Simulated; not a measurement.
# CHN: geometry and frequencies at several levels

Aim: geometry and frequencies at several levels, for CHN, with the cost of each level.

Program: an electronic-structure code. Level of theory: the levels named in each step. These are calculated values, not measurements.

## 1. The starting structure

Bond lengths: C1–N2 1.158 Å, N2–H3 0.998 Å. Angles: C1–N2–H3 180.0°.

As a file:

```xyz
3

C     0.0000    0.0000   -1.1048
N     0.0000    0.0000    0.0536
H     0.0000    0.0000    1.0512
```

## 2. A rough first relaxation, PBE-D4/def2-SVP

The input, input.yaml:

```yaml
crystal:
  periodic: [false, false, false]
  atoms:
    - { symbol: C, position_ang: [0.0, 0.0, -1.10479] }
    - { symbol: "N", position_ang: [0.0, 0.0, 0.05361] }
    - { symbol: H, position_ang: [0.0, 0.0, 1.05118] }
basis:
  gaussian: { orbitals: def2-SVP }
hamiltonian:
  xc: pbe
  dispersion: d4
relax:
  f_tol: 0.03
  max_steps: 200
```

Launch:

```console
$ dft run input.yaml --threads 2 --pin off --max-ram 5120MiB --backend cpu --events-out ev --progress --plain --runs-dir out
```

After this run come: Relaxation, PBE0-D4/def2-TZVPP; Relaxation, CCSD(T)/cc-pV(T+d)Z; Frequencies, CCSD(T)/cc-pV(T+d)Z; Relaxation, CCSD(T)/cc-pwCVTZ, all electrons; Relaxation, CCSD(T)/cc-pwCVQZ, all electrons.

Q: Predict the outcome of this session. Wanted: C1–N2 at CCSD(T)/cc-pwCVQZ, all electrons; frequencies at CCSD(T)/cc-pV(T+d)Z.

The runs gave:

| quantity | value |
| --- | --- |
| C1–N2 at CCSD(T)/cc-pwCVQZ, all electrons | 1.169 Å |
| frequencies at CCSD(T)/cc-pV(T+d)Z | 473 to 3824 cm⁻¹ |

**Reading.** The C–N distance spreads over 0.012 Å, from PBE0-D4/def2-TZVPP (shortest) to CCSD(T)/cc-pV(T+d)Z. Against the measured dipole moment of CHN, 3.05 D (NIST CCCBDB Release 22 (SRD 101), experimental dipoles), the calculated 3.11 D is off by +2.1 %. That is CCSD(T)/cc-pwCVQZ, all electrons. No mode is imaginary, so the geometry is a minimum.

**Sources of the measured values.**

For gaseous hydrogen isocyanide in its ground vibrational state, the rotational constant B of HN¹³C is 43545.6000 ± 0.0047 MHz (one standard deviation), from a fit that combines the J = 1–0 frequency observed in the dark cloud LDN 1512 with laboratory data [1]. Hyperfine structure in the same astronomical transition gives ¹⁴N quadrupole couplings eQq of 272.5 ± 5.1 kHz for HN¹³C, with the other hyperfine parameters held fixed, and 288.2 ± 7.1 kHz for DNC [1]. An earlier laboratory value for HNC, quoted in the same paper, is 264.5 ± 4.6 kHz, which agrees with that for HN¹³C within the uncertainties [1]. Deuteration alters the zero-point averaging, which may explain part of the higher DNC value. The deuterium coupling in DNC is 265.9 ± 8.3 kHz [1].

A weak emission band near 3650 cm⁻¹, recovered by spectral reconstruction after photolysis of methyl cyanoformate at 193 nm, is tentatively assigned to the N–H stretch [2]. Anharmonicity places this fundamental roughly 170 cm⁻¹ below the harmonic wavenumber. The N–C stretch lies at 2027.6 cm⁻¹ in solid argon at 5 K, with a matrix-site variant at 2023.5 cm⁻¹ that weakens on annealing [4]. Circumstellar HNC around V4334 Sgr absorbs at 21.61 µm [3], a position that matches the bending fundamental, near 460 cm⁻¹.

Sources

[1] "Hyperfine structure in the J = 1-0 transitions of DCO+, DNC, and HN13C: astronomical observations and quantum-chemical calculations" (2009, arXiv:0909.0390)
[2] "Predissociation of methyl cyanoformate: The HCN and HNC channels" (2016, arXiv:1606.06230)
[3] "The infrared view of dust and molecules around V4334 Sgr (Sakurai's Object): a 20-year retrospective" (2020, arXiv:2002.00907)
[4] "Cyanides, Isocyanides, and Hydrides of Zn, Cd and Hg from Metal Atom and HCN Reactions: Matrix Infrared Spectra and Electronic Structure Calculations" (2021, doi:10.1002/cphc.202100011)

From NIST CCCBDB Release 22 (SRD 101), experimental dipoles, for the gas of CHN: dipole moment 3.05 D.

Cost: 4 of the runs behind this (inputs of 3 atoms) needed 11 s to 31 min of wall time each, on 2 threads of Arm Neoverse V1. Of these: CCSD(T)/cc-pV(T+d)Z relaxation, 11 s; CCSD(T)/cc-pV(T+d)Z vibrational analysis, 41 s. The times give a sense of scale, and aren't a controlled comparison. The hosts were shared with other jobs. The program was a development build.
